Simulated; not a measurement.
**Rock-salt SrTe**

Computed with PBE (PAW).

Run with plane-wave cutoff 500 eV, 8×8×8 k mesh, gaussian smearing 0.02 eV, scalar-relativistic PAW data made under PBE.

Cell: relaxed at this level.

```json
{
  "equilibrium_volume_per_atom": "37.96 Å³/atom",
  "lattice_parameter_a": "6.721 Å",
  "band_gap": "1.79 eV (on the SCF k mesh)"
}
```

Measured, for comparison: equilibrium volume per atom 36.91 Å³/atom (temperature not stated, no zero-point or thermal correction; as tabulated in Roshan et al. (2021), arXiv:2110.13857); lattice constant a 6.659 Å (temperature not stated, no zero-point or thermal correction, our sources range from 6.640 to 6.659; as tabulated in Roshan et al. (2021), arXiv:2110.13857). Computed (rounded) less measured: equilibrium volume per atom +2.8 %, lattice constant a +0.9 % (+0.9 % to +1.2 % over the range).

Spin–orbit coupling is not included; with these elements it can move the gap by several tenths of an eV or more.

The computed numbers hold no vibrational or temperature effects.
